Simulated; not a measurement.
# C4H11P: a spread of methods and bases

Aim: run C4H11P under a spread of inputs, and see what each costs and gives.

Program: an electronic-structure code, Gaussian basis. Level of theory: the settings change from run to run. These are calculated values, not measurements.

## (1) The geometry

The structure was relaxed beforehand with PBE0-D4 in a triple-zeta def2 set.

SMILES `CCP(C)C`, 16 atoms, charge 0, spin multiplicity 1.

Atoms are counted from 1 here; the program's logs count them from 0.

Bond lengths: C1–C2 1.521 Å, C1–H6 1.093 Å, C1–H7 1.093 Å, C1–H8 1.093 Å, C2–P3 1.847 Å, C2–H9 1.097 Å, C2–H10 1.095 Å, P3–C4 1.839 Å, P3–C5 1.840 Å, C4–H11 1.092 Å, C4–H12 1.092 Å, C4–H13 1.094 Å, C5–H14 1.095 Å, C5–H15 1.092 Å, C5–H16 1.092 Å. Angles: C2–C1–H6 111.2°, C2–C1–H7 111.5°, C2–C1–H8 111.1°, H6–C1–H7 107.4°, H6–C1–H8 107.9°, H7–C1–H8 107.6°, C1–C2–P3 112.9°, C1–C2–H9 110.8°, C1–C2–H10 109.9°, P3–C2–H9 109.6°, P3–C2–H10 106.4°, H9–C2–H10 106.9°, C2–P3–C4 99.1°, C2–P3–C5 100.0°, C4–P3–C5 99.2°, P3–C4–H11 109.5°, P3–C4–H12 109.5°, P3–C4–H13 112.3° and more.

## (2) wB97X-V/def2-SVPD

The input, in.yaml:

```yaml
crystal:
  periodic: [false, false, false]
  atoms:
    - {symbol: C, position_ang: [0.728526, 1.227099, -1.681177]}
    - {symbol: C, position_ang: [0.756128, -0.046019, -0.849971]}
    - {symbol: P, position_ang: [-0.887069, -0.461774, -0.115864]}
    - {symbol: C, position_ang: [-0.391464, -1.910890, 0.901986]}
    - {symbol: C, position_ang: [-0.976344, 0.812208, 1.208533]}
    - {symbol: H, position_ang: [1.695951, 1.411184, -2.154690]}
    - {symbol: H, position_ang: [0.494253, 2.100743, -1.068120]}
    - {symbol: H, position_ang: [-0.025213, 1.166185, -2.470047]}
    - {symbol: H, position_ang: [1.507751, 0.024657, -0.054535]}
    - {symbol: H, position_ang: [1.037791, -0.896714, -1.479378]}
    - {symbol: H, position_ang: [-1.227241, -2.214730, 1.535843]}
    - {symbol: H, position_ang: [-0.149905, -2.751184, 0.247471]}
    - {symbol: H, position_ang: [0.473597, -1.696777, 1.537072]}
    - {symbol: H, position_ang: [-0.063020, 0.848904, 1.810683]}
    - {symbol: H, position_ang: [-1.822019, 0.591369, 1.863463]}
    - {symbol: H, position_ang: [-1.151720, 1.795738, 0.768730]}
basis:
  gaussian: {orbitals: def2-SVPD}
hamiltonian: {xc: {name: wB97X-V}}
output: {forces: true}
```

On the command line:

```sh
$ dft run in.yaml --threads 4 --pin off --events-out ev --progress --plain --max-ram 11315MiB
```

The program printed, shortened:

```text
Functional definition: wB97X-V
  name "wB97X-V"
  cite "Mardirossian & Head-Gordon, Phys. Chem. Chem. Phys. 16, 9904 (2014) doi:10.1039/C3CP54374A"
  cite "Becke, J. Chem. Phys. 107, 8554 (1997) doi:10.1063/1.475007"
  cite "Vydrov & Van Voorhis, J. Chem. Phys. 133, 244103 (2010) doi:10.1063/1.3521275"
[...]
      + integral(e_c_pw_opposite_spin*poly(b97_u_opposite, cos0, cos1)) + vv10(b, c)
1625 factors; their error is unknown
665 factors; integrals over basis functions are off by at most 2.6e-6 eV
[...]
mean field -13608.37429387 eV, -500.0985312123 hartree, gradient 2.3e-5 eV, S^2 0.000000; 0 other end points of the search recorded, 0 dependent functions left out
[...]
reference -13608.37429146 eV, -500.0985311239 hartree; 25, 25 occupied and 167, 167 virtual orbitals, 1625 factors
Total energy: -13608.37429146 eV, -500.0985311239 hartree
Atom 0 at     0.728526     1.227099    -1.681177 Å, force     0.028823     0.006034    -0.012806 eV/Å
Atom 1 at     0.756128    -0.046019    -0.849971 Å, force    -0.077048    -0.014516     0.013235 eV/Å
Atom 2 at    -0.887069    -0.461774    -0.115864 Å, force    -0.255842    -0.037411    -0.205718 eV/Å
Atom 3 at    -0.391464    -1.910890     0.901986 Å, force    -0.041869     0.053309    -0.059420 eV/Å
Atom 4 at    -0.976344     0.812208     1.208533 Å, force    -0.006262    -0.048240    -0.069269 eV/Å
Atom 5 at     1.695951     1.411184    -2.154690 Å, force     0.244565     0.043652    -0.114596 eV/Å
Atom 6 at     0.494253     2.100743    -1.068120 Å, force    -0.063303     0.233353     0.171412 eV/Å
Atom 7 at    -0.025213     1.166185    -2.470047 Å, force    -0.198509    -0.024004    -0.210996 eV/Å
Atom 8 at     1.507751     0.024657    -0.054535 Å, force     0.203118     0.024229     0.196717 eV/Å
Atom 9 at     1.037791    -0.896714    -1.479378 Å, force     0.097730    -0.209531    -0.171039 eV/Å
Atom 10 at    -1.227241    -2.214730     1.535843 Å, force    -0.218932    -0.098836     0.186479 eV/Å
Atom 11 at    -0.149905    -2.751184     0.247471 Å, force     0.076094    -0.248635    -0.165670 eV/Å
Atom 12 at     0.473597    -1.696777     1.537072 Å, force     0.238711     0.058259     0.176772 eV/Å
Atom 13 at    -0.063020     0.848904     1.810683 Å, force     0.250633     0.014424     0.169240 eV/Å
Atom 14 at    -1.822019     0.591369     1.863463 Å, force    -0.227336    -0.039343     0.194283 eV/Å
Atom 15 at    -1.151720     1.795738     0.768730 Å, force    -0.050574     0.287258    -0.098623 eV/Å
Dipole moment:     0.232626     0.026182     0.162753 e Å
```

Run time: 9 s. Hardware: 4 threads of Arm Neoverse V2, shared host; peak memory 0.77 GiB.

Largest force 0.330 eV/Å, dipole 1.37 D.

## (3) SPW92/6-31G

Set apart from the defaults: high accuracy.

Edit in.yaml of step 2 so:

```diff
@@ -20,4 +20,5 @@
 basis:
-  gaussian: {orbitals: def2-SVPD}
-hamiltonian: {xc: {name: wB97X-V}}
+  gaussian: {orbitals: 6-31G}
+hamiltonian: {xc: {name: SPW92}}
+accuracy: high
 output: {forces: true}
```

Same command.

The program printed, shortened:

```text
Functional definition: SPW92
  name "SPW92"
  cite "Dirac, Proc. Camb. Phil. Soc. 26, 376 (1930) doi:10.1017/S0305004100016108"
  cite "Slater, Phys. Rev. 81, 385 (1951) doi:10.1103/PhysRev.81.385"
  cite "Perdew & Wang, Phys. Rev. B 45, 13244 (1992) doi:10.1103/PhysRevB.45.13244"
[...]
1968 factors; integrals over basis functions are off by at most 4.0e-9 eV
[...]
mean field -13537.87928499 eV, -497.5078874192 hartree, gradient 2.9e-8 eV, S^2 0.000000; 0 other end points of the search recorded, 0 dependent functions left out
[...]
reference -13537.87928776 eV, -497.5078875209 hartree; 25, 25 occupied and 46, 46 virtual orbitals, 1968 factors
Total energy: -13537.87928776 eV, -497.5078875209 hartree
Atom 0 at     0.728526     1.227099    -1.681177 Å, force    -0.003968    -0.410648     0.276252 eV/Å
[...]
Atom 6 at     0.494253     2.100743    -1.068120 Å, force    -0.118050     0.383672     0.294469 eV/Å
Atom 7 at    -0.025213     1.166185    -2.470047 Å, force    -0.325915    -0.044737    -0.317041 eV/Å
Atom 8 at     1.507751     0.024657    -0.054535 Å, force     0.342129     0.037535     0.381791 eV/Å
Atom 9 at     1.037791    -0.896714    -1.479378 Å, force     0.126296    -0.354192    -0.256597 eV/Å
Atom 10 at    -1.227241    -2.214730     1.535843 Å, force    -0.308553    -0.113984     0.250617 eV/Å
Atom 11 at    -0.149905    -2.751184     0.247471 Å, force     0.103830    -0.321201    -0.247580 eV/Å
Atom 12 at     0.473597    -1.696777     1.537072 Å, force     0.377673     0.099110     0.274503 eV/Å
Atom 13 at    -0.063020     0.848904     1.810683 Å, force     0.401078     0.009046     0.255177 eV/Å
Atom 14 at    -1.822019     0.591369     1.863463 Å, force    -0.316954    -0.082265     0.261122 eV/Å
Atom 15 at    -1.151720     1.795738     0.768730 Å, force    -0.045260     0.395871    -0.186297 eV/Å
Dipole moment:     0.268171     0.030542     0.201766 e Å
```

It took 2.2 s on 4 threads of Arm Neoverse V2, shared host; peak memory 0.69 GiB.

Largest force 1.339 eV/Å, dipole 1.62 D.

## (4) CAM-B3LYP/cc-pVDZ

Options: high accuracy.

Edit in.yaml of step 3 so:

```diff
@@ -20,4 +20,4 @@
 basis:
-  gaussian: {orbitals: 6-31G}
-hamiltonian: {xc: {name: SPW92}}
+  gaussian: {orbitals: cc-pVDZ}
+hamiltonian: {xc: {name: CAM-B3LYP}}
 accuracy: high
```

Launched as before.

The program printed, shortened:

```text
Functional definition: CAM-B3LYP
  name "CAM-B3LYP"
  cite "Yanai, Tew & Handy, Chem. Phys. Lett. 393, 51 (2004) doi:10.1016/j.cplett.2004.06.011"
  cite "Iikura, Tsuneda, Yanai & Hirao, J. Chem. Phys. 115, 3540 (2001) doi:10.1063/1.1383587"
  cite "Becke, Phys. Rev. A 38, 3098 (1988) doi:10.1103/PhysRevA.38.3098"
  cite "Lee, Yang & Parr, Phys. Rev. B 37, 785 (1988) doi:10.1103/PhysRevB.37.785"
  cite "Vosko, Wilk & Nusair, Can. J. Phys. 58, 1200 (1980) doi:10.1139/p80-159"
[...]
  # Exact exchange under (alpha + beta erf(omega r))/r, Becke's under what is left of 1/r.
[...]
3232 factors; integrals over basis functions are off by at most 3.9e-9 eV
604 factors; integrals over basis functions are off by at most 2.5e-9 eV
[...]
mean field -13613.90586581 eV, -500.3018127317 hartree, gradient 3.8e-8 eV, S^2 0.000000; 0 other end points of the search recorded, 0 dependent functions left out
[...]
Atom 6 at     0.494253     2.100743    -1.068120 Å, force    -0.059335     0.242473     0.152578 eV/Å
Atom 7 at    -0.025213     1.166185    -2.470047 Å, force    -0.193731    -0.008696    -0.211689 eV/Å
Atom 8 at     1.507751     0.024657    -0.054535 Å, force     0.194458     0.016471     0.178973 eV/Å
Atom 9 at     1.037791    -0.896714    -1.479378 Å, force     0.083507    -0.203578    -0.151566 eV/Å
Atom 10 at    -1.227241    -2.214730     1.535843 Å, force    -0.211714    -0.089389     0.169689 eV/Å
Atom 11 at    -0.149905    -2.751184     0.247471 Å, force     0.066521    -0.226931    -0.161308 eV/Å
Atom 12 at     0.473597    -1.696777     1.537072 Å, force     0.222265     0.041932     0.166052 eV/Å
Atom 13 at    -0.063020     0.848904     1.810683 Å, force     0.227482     0.020455     0.162519 eV/Å
Atom 14 at    -1.822019     0.591369     1.863463 Å, force    -0.219209    -0.047048     0.180143 eV/Å
Atom 15 at    -1.151720     1.795738     0.768730 Å, force    -0.046989     0.265668    -0.102132 eV/Å
Dipole moment:     0.193531     0.020999     0.139536 e Å
```

Run time: 7 s. Hardware: 4 threads of Arm Neoverse V2, shared host; peak memory 0.75 GiB.

Largest force 0.465 eV/Å, dipole 1.15 D.

## (5) B3LYP/cc-pVTZ-DK

Options: D3(BJ) with three-body dispersion, relativity set to none, the search for lower states set to light.

Edit in.yaml of step 4 so:

```diff
@@ -20,5 +20,4 @@
 basis:
-  gaussian: {orbitals: cc-pVDZ}
-hamiltonian: {xc: {name: CAM-B3LYP}}
-accuracy: high
-output: {forces: true}
+  gaussian: {orbitals: cc-pVTZ-DK}
+hamiltonian: {xc: {name: B3LYP}, dispersion: d3bjatm, pseudopotentials: {relativity: none}}
+scf: {lower_state_search: light}
```

Launched as before.

The program printed, shortened:

```text
Functional definition: B3LYP
  name "B3LYP"
  cite "Stephens, Devlin, Chabalowski & Frisch, J. Phys. Chem. 98, 11623 (1994) doi:10.1021/j100096a001"
  cite "Becke, Phys. Rev. A 38, 3098 (1988) doi:10.1103/PhysRevA.38.3098"
  cite "Lee, Yang & Parr, Phys. Rev. B 37, 785 (1988) doi:10.1103/PhysRevB.37.785"
  cite "Vosko, Wilk & Nusair, Can. J. Phys. 58, 1200 (1980) doi:10.1139/p80-159"
[...]
1590 factors; their error is unknown
[...]
mean field -13614.24175175 eV, -500.3141563125 hartree, gradient 4.3e-5 eV, S^2 0.000000; 0 other end points of the search recorded, 0 dependent functions left out
reference -13614.24205959 eV, -500.3141676251 hartree; 25, 25 occupied and 283, 283 virtual orbitals, 1590 factors
WARN: the results are in doubt because the basis set is contracted for relativity, which is off
Total energy: -13614.88138808 eV, -500.3376625139 hartree
In doubt: the basis set is contracted for relativity, which is off
```

Wall time 3 s (4 threads of Arm Neoverse V2, shared host); peak memory 0.69 GiB.

## (6) HF/def2-TZVPD

This run has a grid of angular degree 47.

Edit in.yaml of step 5 so:

```diff
@@ -20,4 +20,3 @@
 basis:
-  gaussian: {orbitals: cc-pVTZ-DK}
-hamiltonian: {xc: {name: B3LYP}, dispersion: d3bjatm, pseudopotentials: {relativity: none}}
-scf: {lower_state_search: light}
+  gaussian: {orbitals: def2-TZVPD, final_grid: {core_spheres: 20, valence_spheres: 16, degree: 47}}
+hamiltonian: {xc: {name: HF}}
```

Same command.

The program printed:

```text
Functional definition: HF
  name "HF"
  cite "Fock, Z. Phys. 61, 126 (1930) doi:10.1007/BF01340294"
  parent pbe
  exchange = exact_x
  correlation = 0
1912 factors; their error is unknown
mean field evaluation 1: about -13565.5045 eV, gradient 3.9e1 eV
mean field evaluation 2: about -13569.1713 eV, gradient 1.5e1 eV
mean field evaluation 4: about -13569.8516 eV, gradient 7.2e-1 eV
mean field evaluation 8: about -13570.0249 eV, gradient 5.6e-1 eV
mean field -13570.02528085 eV, -498.6892309779 hartree, gradient 2.6e-5 eV, S^2 0.000000; 0 other end points of the search recorded, 0 dependent functions left out
reference -13570.02528085 eV, -498.6892309779 hartree; 25, 25 occupied and 265, 265 virtual orbitals, 1912 factors
Total energy: -13570.02528085 eV, -498.6892309779 hartree
```

Wall time 1.2 s (4 threads of Arm Neoverse V2, shared host); peak memory 0.69 GiB.

## (7) PBE0/6-31G

Set apart from the defaults: D3(BJ) with three-body dispersion.

Edit in.yaml of step 6 so:

```diff
@@ -20,3 +20,3 @@
 basis:
-  gaussian: {orbitals: def2-TZVPD, final_grid: {core_spheres: 20, valence_spheres: 16, degree: 47}}
-hamiltonian: {xc: {name: HF}}
+  gaussian: {orbitals: 6-31G}
+hamiltonian: {xc: {name: PBE0}, dispersion: d3bjatm}
```

The command is unchanged.

The program printed:

```text
Functional definition: PBE0
  name "PBE0"
  cite "Adamo & Barone, J. Chem. Phys. 110, 6158 (1999) doi:10.1063/1.478522"
  cite "Perdew, Burke & Ernzerhof, Phys. Rev. Lett. 77, 3865 (1996) doi:10.1103/PhysRevLett.77.3865"
  parent pbe
  parameter a = 0.25
  parameter kappa = 0.804
  parameter beta = 0.06672455060314922
  exchange = (1 - a)*pbe_x(kappa = kappa, mu = beta*pi^2/3) + a*exact_x
  correlation = pbe_c(beta = beta)
1000 factors; integrals over basis functions are off by at most 1.8e-4 eV
mean field evaluation 1: about -13597.0665 eV, gradient 5.7e1 eV
mean field evaluation 2: about -13595.3119 eV, gradient 6.1e1 eV
mean field evaluation 4: about -13604.9907 eV, gradient 1.4e0 eV
mean field evaluation 8: about -13605.3337 eV, gradient 2.2e-2 eV
mean field evaluation 16: about -13605.3337 eV, gradient 4.8e-5 eV
mean field -13605.33371511 eV, -499.9867920040 hartree, gradient 4.8e-5 eV, S^2 0.000000; 0 other end points of the search recorded, 0 dependent functions left out
reference -13605.33373446 eV, -499.9867927151 hartree; 25, 25 occupied and 46, 46 virtual orbitals, 1000 factors
Total energy: -13605.65588134 eV, -499.9986313946 hartree
```

Run time: 0.8 s. Hardware: 4 threads of Arm Neoverse V2, shared host; peak memory 0.69 GiB.

## (8) B97/ANO-RCC-VTZP

This run has the search for lower states set to off.

Edit in.yaml of step 7 so:

```diff
@@ -20,3 +20,5 @@
 basis:
-  gaussian: {orbitals: 6-31G}
-hamiltonian: {xc: {name: PBE0}, dispersion: d3bjatm}
+  gaussian: {orbitals: ANO-RCC-VTZP}
+hamiltonian: {xc: {name: B97}}
+scf: {lower_state_search: off}
+output: {forces: true}
```

The command is unchanged.

The program printed, shortened:

```text
Functional definition: B97
  name "B97"
  cite "Becke, J. Chem. Phys. 107, 8554 (1997) doi:10.1063/1.475007"
[...]
      + integral(e_c_pw_opposite_spin*poly(b97_u_opposite, cos0, cos1, cos2))
[...]
1834 factors; their error is unknown
[...]
mean field -13640.43603647 eV, -501.2767785206 hartree, gradient 4.0e-6 eV, S^2 0.000000; 0 other end points of the search recorded, 0 dependent functions left out
[...]
reference -13640.43608628 eV, -501.2767803510 hartree; 25, 25 occupied and 283, 283 virtual orbitals, 1834 factors
Total energy: -13640.43608628 eV, -501.2767803510 hartree
Relativity: scalar
Atom 0 at     0.728526     1.227099    -1.681177 Å, force     0.024681     0.251155    -0.176527 eV/Å
Atom 1 at     0.756128    -0.046019    -0.849971 Å, force     0.187306    -0.187220     0.035583 eV/Å
[...]
Atom 8 at     1.507751     0.024657    -0.054535 Å, force     0.026452     0.002303    -0.001031 eV/Å
Atom 9 at     1.037791    -0.896714    -1.479378 Å, force     0.018935    -0.008308    -0.011888 eV/Å
Atom 10 at    -1.227241    -2.214730     1.535843 Å, force    -0.006437    -0.018108     0.017666 eV/Å
Atom 11 at    -0.149905    -2.751184     0.247471 Å, force     0.007014    -0.024400     0.001736 eV/Å
Atom 12 at     0.473597    -1.696777     1.537072 Å, force     0.015951    -0.018059     0.021469 eV/Å
Atom 13 at    -0.063020     0.848904     1.810683 Å, force     0.007540     0.016798     0.026564 eV/Å
Atom 14 at    -1.822019     0.591369     1.863463 Å, force    -0.011826     0.008854     0.022053 eV/Å
Atom 15 at    -1.151720     1.795738     0.768730 Å, force    -0.006032     0.021367     0.013717 eV/Å
Dipole moment:     0.215036     0.024754     0.146855 e Å
Checks for a lower state left out: stability, starts, cluster_reference, orbital_swaps, neighbouring_geometries, increment
```

Run time: 15 s. Hardware: 4 threads of Arm Neoverse V2, shared host; peak memory 1.6 GiB.

Largest force 0.326 eV/Å, dipole 1.26 D.

## (9) MP2/def2-TZVP

This run has atoms shaken by 0.08 Å.

The input, in.yaml:

```yaml
crystal:
  periodic: [false, false, false]
  atoms:
    - {symbol: C, position_ang: [0.728724, 1.332005, -1.784719]}
    - {symbol: C, position_ang: [0.616189, 0.084218, -0.870358]}
    - {symbol: P, position_ang: [-0.889987, -0.479614, -0.094604]}
    - {symbol: C, position_ang: [-0.308318, -1.873278, 1.001677]}
    - {symbol: C, position_ang: [-1.077821, 0.664453, 1.197854]}
    - {symbol: H, position_ang: [1.688433, 1.491878, -2.275726]}
    - {symbol: H, position_ang: [0.369078, 1.969018, -0.983564]}
    - {symbol: H, position_ang: [-0.100615, 1.134051, -2.644487]}
    - {symbol: H, position_ang: [1.450120, 0.035356, -0.041904]}
    - {symbol: H, position_ang: [1.000918, -0.851200, -1.486415]}
    - {symbol: H, position_ang: [-1.326966, -2.221129, 1.555836]}
    - {symbol: H, position_ang: [-0.196614, -2.714190, 0.200187]}
    - {symbol: H, position_ang: [0.438587, -1.678397, 1.487613]}
    - {symbol: H, position_ang: [-0.123787, 0.801675, 1.706621]}
    - {symbol: H, position_ang: [-1.854220, 0.648432, 1.861917]}
    - {symbol: H, position_ang: [-1.165538, 1.831177, 0.743404]}
basis:
  gaussian: {orbitals: def2-TZVP}
hamiltonian: {xc: {name: HF}}
correlation: {method: mp2}
```

The command is unchanged.

The program printed:

```text
Functional definition: HF
  name "HF"
  cite "Fock, Z. Phys. 61, 126 (1930) doi:10.1007/BF01340294"
  parent pbe
  exchange = exact_x
  correlation = 0
1564 factors; integrals over basis functions are off by at most 1.1e-3 eV
mean field evaluation 1: about -13562.0679 eV, gradient 3.8e1 eV
mean field evaluation 2: about -13562.3192 eV, gradient 3.9e1 eV
mean field evaluation 4: about -13566.6696 eV, gradient 4.1e0 eV
mean field evaluation 8: about -13566.7450 eV, gradient 2.4e-1 eV
mean field -13566.74527874 eV, -498.5686931235 hartree, gradient 2.8e-6 eV, S^2 0.000000; 0 other end points of the search recorded, 0 dependent functions left out
9 core orbitals not correlated: weight in the atoms' cores, before any rotation towards them, 1.000 or more for the frozen orbitals, at most 0.000 for the correlated occupied ones
reference -13566.74527874 eV, -498.5686931235 hartree; 16, 16 occupied and 202, 202 virtual orbitals, 1564 factors
second order -23.09900065 eV of doubles, -0.00000000 eV of singles
Total energy: -13589.84427939 eV, -499.4175657404 hartree
```

Run time: 2.1 s. Hardware: 4 threads of Arm Neoverse V2, shared host; peak memory 0.69 GiB.

## (10) wB97X/def2-mTZVPP

Options: a point charge of 0.50 e beside it.

The input, in.yaml:

```yaml
crystal:
  periodic: [false, false, false]
  atoms:
    - {symbol: C, position_ang: [0.728526, 1.227099, -1.681177]}
    - {symbol: C, position_ang: [0.756128, -0.046019, -0.849971]}
    - {symbol: P, position_ang: [-0.887069, -0.461774, -0.115864]}
    - {symbol: C, position_ang: [-0.391464, -1.910890, 0.901986]}
    - {symbol: C, position_ang: [-0.976344, 0.812208, 1.208533]}
    - {symbol: H, position_ang: [1.695951, 1.411184, -2.154690]}
    - {symbol: H, position_ang: [0.494253, 2.100743, -1.068120]}
    - {symbol: H, position_ang: [-0.025213, 1.166185, -2.470047]}
    - {symbol: H, position_ang: [1.507751, 0.024657, -0.054535]}
    - {symbol: H, position_ang: [1.037791, -0.896714, -1.479378]}
    - {symbol: H, position_ang: [-1.227241, -2.214730, 1.535843]}
    - {symbol: H, position_ang: [-0.149905, -2.751184, 0.247471]}
    - {symbol: H, position_ang: [0.473597, -1.696777, 1.537072]}
    - {symbol: H, position_ang: [-0.063020, 0.848904, 1.810683]}
    - {symbol: H, position_ang: [-1.822019, 0.591369, 1.863463]}
    - {symbol: H, position_ang: [-1.151720, 1.795738, 0.768730]}
basis:
  gaussian: {orbitals: def2-mTZVPP, point_charges: [{charge: 0.50, position_ang: [5.453, -0.450, 0.639]}]}
hamiltonian: {xc: {name: wB97X}}
```

Same command.

The program printed, shortened:

```text
Functional definition: wB97X
  name "wB97X"
  cite "Chai & Head-Gordon, J. Chem. Phys. 128, 084106 (2008) doi:10.1063/1.2834918"
  cite "Becke, J. Chem. Phys. 107, 8554 (1997) doi:10.1063/1.475007"
[...]
  # The coefficients of nought are those of the uniform gas.
[...]
      + exact_x_lr(omega)
[...]
      + integral(e_c_pw_opposite_spin*poly(b97_u_opposite, 1, cos1, cos2, cos3, cos4))
1621 factors; their error is unknown
373 factors; integrals over basis functions are off by at most 6.4e-6 eV
[...]
mean field -13617.07354464 eV, -500.4182227816 hartree, gradient 2.5e-5 eV, S^2 0.000000; 0 other end points of the search recorded, 0 dependent functions left out
reference -13617.07351281 eV, -500.4182216120 hartree; 25, 25 occupied and 133, 133 virtual orbitals, 1621 factors
Total energy: -13617.07351281 eV, -500.4182216120 hartree
```

Wall time 3.6 s (4 threads of Arm Neoverse V2, shared host); peak memory 0.69 GiB.

## (11) All runs side by side

```csv
level,charge,multiplicity,geometry,functions,energy (eV),time
wB97X-V/def2-SVPD,0,1,relaxed,192,-13608.374,9 s
SPW92/6-31G,0,1,relaxed,71,-13537.879,2.2 s
CAM-B3LYP/cc-pVDZ,0,1,relaxed,129,-13613.906,7 s
B3LYP/cc-pVTZ-DK,0,1,relaxed,308,-13614.881,3 s
HF/def2-TZVPD,0,1,relaxed,290,-13570.025,1.2 s
PBE0/6-31G,0,1,relaxed,71,-13605.656,0.8 s
B97/ANO-RCC-VTZP,0,1,relaxed,308,-13640.436,15 s
MP2/def2-TZVP,0,1,shaken,227,-13589.844,2.1 s
wB97X/def2-mTZVPP,0,1,"relaxed, point charge",158,-13617.074,3.6 s
```

## (12) What came out

| quantity | value |
| --- | --- |
| runs | 9 |
| quickest | PBE0/6-31G, 0.8 s |
| slowest | B97/ANO-RCC-VTZP, 15 s |
| spread of total energies, same state and geometry | 102.6 eV |
| dipole, same state and geometry | 1.15 to 1.62 D |

**Reading.** B97/ANO-RCC-VTZP took 19 times as long as PBE0/6-31G. The jobs differ in tasks and options as well as level. Total energies at one charge and spin differ by 103 eV between levels, so only differences within one level mean anything. Some of these runs are scalar-relativistic and others not, which shifts the totals of all-electron atoms past neon by eV; core potentials, where a basis has them, take the core out of the total altogether. At the PBE0-D4/def2-TZVP geometry and in the same state, runs without warnings or point charges leave forces up to 1.34 eV/Å (SPW92/6-31G). At that geometry and state the dipole changes by 41 % between the lowest and highest value.
